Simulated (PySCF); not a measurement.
# BH2Cl− (SMILES [BH2-]Cl): levels of theory compared

Aim: a comparison of 6 runs (U-r2SCAN/STO-3G, U-wB97X-V/STO-3G, UB3LYP/STO-3G, USVWN5/STO-3G, UMP2/STO-3G, FCI/STO-3G) of BH2Cl−. The job is set up through a Python script.

The results are computed with PySCF 2.14.0.

13 further runs of the same task are left out: 13 set aside as unsound or not needed.

**1. The structure to begin with**

BH2Cl− has 4 atoms, charge -1, and is taken as a doublet. SMILES: `[BH2-]Cl`. The B1–Cl2 distance was set to 4.231 Å, away from the relaxed value. At this shape a bond of the SMILES string is far longer than usual.

Bond lengths: B1–H3 1.212 Å, B1–H4 1.212 Å. Angles: H3–B1–H4 115.8°.

**2. A single-point energy at U-r2SCAN/STO-3G (run 1)**

job.py

```python
from pyscf import gto, dft

system = gto.Mole()
system.atom = '''
B       -1.828235      -0.502339      -1.803706
Cl       1.390160       0.062360       0.884750
H       -2.719465      -1.060569      -1.201806
H       -2.108955       0.576481      -2.278546
'''
system.basis = 'sto-3g'
system.max_memory = 1860
system.verbose = 3
system.charge = -1
system.spin = 1
system.build()

myscf = dft.UKS(system, xc='r2scan')
myscf.conv_tol = 1e-10
myscf.grids.level = 5
myscf.kernel()
if not myscf.converged:
    myscf = myscf.newton().run(myscf.mo_coeff, myscf.mo_occ)

e_final = myscf.e_tot
print('E = %.10f Eh' % e_final)
```

Run with:

```console
$ OMP_NUM_THREADS=1 python job.py
```

The program printed:

```text
WARN: HOMO -0.107392357798756 >= LUMO -0.107392357798754

WARN: HOMO 0.249386719954928 >= LUMO 0.24939956736601

converged SCF energy = -480.680089394891  <S^2> = 0.95556294  2S+1 = 2.1959626
E = -480.6800893949 Eh
```

Wall time 11 s (1 thread of Arm Neoverse V2, shared host); peak memory 0.2 GiB.

**3. A single-point energy at U-wB97X-V/STO-3G (run 2)**

run.py

```python
from pyscf import gto, dft

mol = gto.M(
    atom='''
B     -3.454863    -0.949283    -3.408510
Cl     2.627022     0.117843     1.671935
H     -5.139044    -2.004185    -2.271084
H     -3.985347     1.089391    -4.305828
''',
    basis='sto-3g',
    max_memory=1860,
    charge=-1,
    unit='bohr',
    spin=1,
    verbose=4,
)

mf = dft.UKS(mol, xc='wb97x-v')
mf.conv_tol = 1e-10
mf.grids.level = 5
mf.nlcgrids.level = 1
mf.kernel()
if not mf.converged:
    mf = mf.newton().run(mf.mo_coeff, mf.mo_occ)

energy = mf.e_tot
print('Final energy', energy)
```

Run with:

```console
$ OMP_NUM_THREADS=1 python run.py
```

The program printed:

```text
PySCF version 2.14.0

[INPUT] num. atoms = 4
[INPUT] num. electrons = 25
[INPUT] charge = -1
[INPUT] spin (= nelec alpha-beta = 2S) = 1
[INPUT] symmetry False subgroup None
[INPUT] Mole.unit = bohr
[INPUT] Symbol           X                Y                Z      unit          X                Y                Z       unit  Magmom
[INPUT]  1 B     -1.828234766451  -0.502338930314  -1.803705815193 AA   -3.454863000000  -0.949283000000  -3.408510000000 Bohr   0.0
[INPUT]  2 Cl     1.390160174985   0.062359830066   0.884749900140 AA    2.627022000000   0.117843000000   1.671935000000 Bohr   0.0
[INPUT]  3 H     -2.719464970715  -1.060569028468  -1.201805896885 AA   -5.139044000000  -2.004185000000  -2.271084000000 Bohr   0.0
[INPUT]  4 H     -2.108954810008   0.576480890981  -2.278546051741 AA   -3.985347000000   1.089391000000  -4.305828000000 Bohr   0.0

nuclear repulsion = 19.0475028111119
number of shells = 10
number of NR pGTOs = 48
number of NR cGTOs = 16
basis = sto-3g
ecp = {}

[... 98 lines left out ...]
converged SCF energy = -480.635538640736  <S^2> = 0.75129282  2S+1 = 2.0012924
Final energy -480.63553864073634
```

It took 15 s on 1 thread of Arm Neoverse V2, shared host; peak memory 0.19 GiB.

Run 3 isn't shown in full; the table further down has it.

**4. The energy at USVWN5/STO-3G (run 4)**

job.py

```python
from pyscf import gto, dft

mol = gto.M(
    atom='B -1.828235 -0.502339 -1.803706; Cl 1.390160 0.062360 0.884750; H -2.719465 -1.060569 -1.201806; H -2.108955 0.576481 -2.278546',
    verbose=4,
    charge=-1,
    spin=1,
    basis='sto-3g',
    max_memory=1860,
)

ks = dft.UKS(mol)
ks.xc = 'svwn'
ks.conv_tol = 1e-10
ks.grids.level = 5
ks.kernel()
if not ks.converged:
    ks = ks.newton().run(ks.mo_coeff, ks.mo_occ)

e_tot = ks.e_tot
print('Final energy', e_tot)
```

Run with:

```console
$ OMP_NUM_THREADS=1 python job.py
```

The program printed:

```text
PySCF version 2.14.0

[INPUT] num. atoms = 4
[INPUT] num. electrons = 25
[INPUT] charge = -1
[INPUT] spin (= nelec alpha-beta = 2S) = 1
[INPUT] symmetry False subgroup None
[INPUT] Mole.unit = angstrom
[INPUT] Symbol           X                Y                Z      unit          X                Y                Z       unit  Magmom
[INPUT]  1 B     -1.828235000000  -0.502339000000  -1.803706000000 AA   -3.454863441344  -0.949283131688  -3.408510349235 Bohr   0.0
[INPUT]  2 Cl     1.390160000000   0.062360000000   0.884750000000 AA    2.627021669325   0.117843321128   1.671935188709 Bohr   0.0
[INPUT]  3 H     -2.719465000000  -1.060569000000  -1.201806000000 AA   -5.139044055340  -2.004184946204  -2.271084194859 Bohr   0.0
[INPUT]  4 H     -2.108955000000   0.576481000000  -2.278546000000 AA   -3.985347359032   1.089391206015  -4.305827902223 Bohr   0.0

nuclear repulsion = 19.0475023370441
number of shells = 10
number of NR pGTOs = 48
number of NR cGTOs = 16
basis = sto-3g
ecp = {}

[... 38 lines left out ...]
[... the frontier-level lines of each cycle are left out ...]
[... 1 line left out ...]
[... 1 line left out ...]
[... 4 lines left out ...]
[... 1 line left out ...]
[... 71 lines left out ...]
SCF not converged.
SCF energy = -478.832760468791 after 50 cycles  <S^2> = 0.96948162  2S+1 = 2.2086028
[... 25 lines left out ...]
becke partition: Becke, JCP 88, 2547 (1988); DOI:10.1063/1.454033
pruning grids: <function nwchem_prune>
grids dens level: 5
symmetrized grids: False
atomic radii adjust function: <function treutler_atomic_radii_adjust>
small_rho_cutoff = 0
******** <class 'pyscf.dft.uks.UKS'> Newton solver flags ********
SCF tol = 1e-10
conv_tol_grad = None
max. SCF cycles = 50
direct_scf = True
direct_scf_tol = 1e-13
max_cycle_inner = 12
max_stepsize = 0.05
ah_start_tol = 1e+09
ah_level_shift = 0
ah_conv_tol = 1e-12
ah_lindep = 1e-14
ah_start_cycle = 1
ah_max_cycle = 40
ah_grad_trust_region = 2.5
kf_interval = 4
kf_trust_region = 5
canonicalization = True
Set conv_tol_grad to 1e-05
Initial guess E= -478.832760468791  |g|= 2.45873e-05
macro= 0  E= -478.832760554782  delta_E= -8.59908e-08  |g|= 2.45873e-05  1 KF 4 JK
macro= 1  E= -478.83276055483  delta_E= -4.8658e-11  |g|= 4.81222e-06  1 KF 3 JK
Canonicalize SCF orbitals
macro X = 2  E=-478.83276055483  |g|= 4.81222e-06  total 3 KF 10 JK
converged SCF energy = -478.83276055483  <S^2> = 0.96949338  2S+1 = 2.2086135
Final energy -478.8327605548302
```

It took 6.6 s on 1 thread of Arm Neoverse V2, shared host; peak memory 0.16 GiB.

Run 5 isn't shown in full; the table further down has it.

**5. The energy at FCI/STO-3G (run 6)**

job.py

```python
from pyscf import gto, scf, mcscf

mol = gto.M(
    atom=[
    ('B', (-1.828235, -0.502339, -1.803706)),
    ('Cl', (1.390160, 0.062360, 0.884750)),
    ('H', (-2.719465, -1.060569, -1.201806)),
    ('H', (-2.108955, 0.576481, -2.278546)),
],
    basis='sto-3g',
    charge=-1,
    max_memory=1860,
    spin=1,
    verbose=4,
)

calc0 = scf.ROHF(mol)
calc0.conv_tol = 1e-10
calc0.kernel()
if not calc0.converged:
    calc0 = calc0.newton().run(calc0.mo_coeff, calc0.mo_occ)

cas = mcscf.CASCI(calc0, calc0.mo_coeff.shape[-1] - 6, (mol.nelec[0] - 6, mol.nelec[1] - 6))  # full CI above the frozen core
cas.fix_spin_(ss=0.75)
cas.kernel()
e_tot = cas.e_tot
print('E = %.10f Eh' % e_tot)
```

Run with:

```console
$ OMP_NUM_THREADS=1 python job.py
```

The program printed:

```text
PySCF version 2.14.0

[INPUT] num. atoms = 4
[INPUT] num. electrons = 25
[INPUT] charge = -1
[INPUT] spin (= nelec alpha-beta = 2S) = 1
[INPUT] symmetry False subgroup None
[INPUT] Mole.unit = angstrom
[INPUT] Symbol           X                Y                Z      unit          X                Y                Z       unit  Magmom
[INPUT]  1 B     -1.828235000000  -0.502339000000  -1.803706000000 AA   -3.454863441344  -0.949283131688  -3.408510349235 Bohr   0.0
[INPUT]  2 Cl     1.390160000000   0.062360000000   0.884750000000 AA    2.627021669325   0.117843321128   1.671935188709 Bohr   0.0
[INPUT]  3 H     -2.719465000000  -1.060569000000  -1.201806000000 AA   -5.139044055340  -2.004184946204  -2.271084194859 Bohr   0.0
[INPUT]  4 H     -2.108955000000   0.576481000000  -2.278546000000 AA   -3.985347359032   1.089391206015  -4.305827902223 Bohr   0.0

nuclear repulsion = 19.0475023370441
number of shells = 10
number of NR pGTOs = 48
number of NR cGTOs = 16
basis = sto-3g
ecp = {}

******** <class 'pyscf.scf.rohf.ROHF'> ********
method = ROHF
initial guess = minao
damping factor = 0
level_shift factor = 0
DIIS = <class 'pyscf.scf.diis.CDIIS'>
diis_start_cycle = 1
diis_space = 8
diis_damp = 0
SCF conv_tol = 1e-10
SCF conv_tol_grad = None
SCF max_cycles = 50
direct_scf = True
direct_scf_tol = 1e-13
num. doubly occ = 12  num. singly occ = 1
Set gradient conv threshold to 1e-05
init E= -479.032437358582
  HOMO = 0.0079491357544893  LUMO = 0.138388243397517  gap/eV = 3.54943
cycle= 1 E= -479.86106649298  delta_E= -0.829  |g|= 0.14  |ddm|= 1.38
  HOMO = 0.110870664093923  LUMO = 0.376073646891295  gap/eV = 7.21654
cycle= 2 E= -479.888103609321  delta_E= -0.027  |g|= 0.0387  |ddm|= 0.345
  HOMO = 0.112047156264278  LUMO = 0.389329467199367  gap/eV = 7.54524
cycle= 3 E= -479.888046185697  delta_E= 5.74e-05  |g|= 0.0224  |ddm|= 0.209
  HOMO = 0.112554108301179  LUMO = 0.38967867532612  gap/eV = 7.54094
cycle= 4 E= -479.889485476121  delta_E= -0.00144  |g|= 0.0123  |ddm|= 0.223
  HOMO = 0.112503873136082  LUMO = 0.38968778255873  gap/eV = 7.54256
cycle= 5 E= -479.890083651039  delta_E= -0.000598  |g|= 0.00263  |ddm|= 0.0814
  HOMO = 0.109789444522908  LUMO = 0.388130480222502  gap/eV = 7.57405
cycle= 6 E= -479.890101251446  delta_E= -1.76e-05  |g|= 0.00154  |ddm|= 0.00963
  HOMO = 0.109431857697474  LUMO = 0.388076141141241  gap/eV = 7.58230
cycle= 7 E= -479.890090209653  delta_E= 1.1e-05  |g|= 0.00252  |ddm|= 0.0214
  HOMO = 0.109498540094916  LUMO = 0.388146220309219  gap/eV = 7.58239
cycle= 8 E= -479.890115820505  delta_E= -2.56e-05  |g|= 0.000611  |ddm|= 0.0189
  HOMO = 0.109923262685092  LUMO = 0.388321047145865  gap/eV = 7.57559
cycle= 9 E= -479.890117821708  delta_E= -2e-06  |g|= 7.57e-05  |ddm|= 0.00643
  HOMO = 0.109717533624503  LUMO = 0.388211466519847  gap/eV = 7.57821
cycle= 10 E= -479.89011782572  delta_E= -4.01e-09  |g|= 7.21e-06  |ddm|= 0.000169
  HOMO = 0.109717733166908  LUMO = 0.388207602283317  gap/eV = 7.57810
cycle= 11 E= -479.890117825827  delta_E= -1.07e-10  |g|= 2.68e-06  |ddm|= 3.51e-05
  HOMO = 0.109720141321518  LUMO = 0.388209391072534  gap/eV = 7.57808
cycle= 12 E= -479.890117825831  delta_E= -4.49e-12  |g|= 1.86e-06  |ddm|= 2.23e-05
  HOMO = 0.109720021442695  LUMO = 0.388209605285675  gap/eV = 7.57809
Extra cycle  E= -479.89011782568  delta_E= 1.51e-10  |g|= 6.31e-06  |ddm|= 5.42e-05
converged SCF energy = -479.89011782568

******** <class 'pyscf.mcscf.casci.CASCI'> ********
CAS (7e+6e, 10o), ncore = 6, nvir = 0
natorb = False
canonicalization = True
sorting_mo_energy = False
******** <class 'pyscf.fci.addons.SpinPenaltyFCISolver'> ********
max. cycles = 200
conv_tol = 1e-08
davidson only = True
linear dependence = 1e-12
level shift = 0.001
max iter space = 12
nroots = 1
pspace_size = 400
spin = None
Density matrix diagonal elements [1.99998625 1.97515176 1.97405639 1.99992844 1.99999865 1.99999997
 0.99717729 0.01192314 0.02091042 0.02086769]
CASCI converged
CASCI E = -479.929175915173  E(CI) = -25.2179370253756  S^2 = 0.7500000
E = -479.9291759152 Eh
```

It took 0.86 s on 1 thread of Arm Neoverse V2, shared host; peak memory 0.12 GiB.

**6. All runs side by side**

| run | level | nlc grid | integration grid | energy (Eh) | HOMO energy (eV) | LUMO energy (eV) | ⟨S²⟩ | wall time |
| --- | --- | --- | --- | --- | --- | --- | --- | --- |
| 1 | U-r2SCAN/STO-3G | – | 5 | -480.680089 | 4.51 | 4.66 | 0.956 | 11 s |
| 2 | U-wB97X-V/STO-3G | 1 | 5 | -480.635539 | 2.76 | 7.43 | 0.751 | 15 s |
| 3 | UB3LYP/STO-3G | – | 5 | -480.702161 | 4.28 | 5.24 | 0.908 | 6.9 s |
| 4 | USVWN5/STO-3G | – | 5 | -478.832761 | 4.76 | 4.77 | 0.969 | 6.6 s |
| 5 | UMP2/STO-3G | – | – | -479.915292 | 1.55 | 9.81 | 0.752 | 0.6 s |
| 6 | FCI/STO-3G | – | – | -479.929176 | – | – | – | 0.86 s |

**7. Summary of results**

| quantity | value |
| --- | --- |
| run 6: total energy | -479.92918 Eh |
| run 6: correlation energy (6 core orbitals frozen) | -39.1 mEh |

**Reading.** Against full CI in this basis: UMP2 +13.9 mEh. Totals of different functionals can't be ranked against each other. In runs 1, 2, 3, 4, 5, 6 the HOMO lies above zero, so the outermost electron may be held by the basis alone. In runs 1, 2, 3, 4, 5, 6 the basis is minimal, so the values are rough. Spin contamination of the reference: run 4 ⟨S²⟩ = 0.97, run 1 ⟨S²⟩ = 0.96, run 3 ⟨S²⟩ = 0.91. All runs together took 40 s, the longest 15 s.
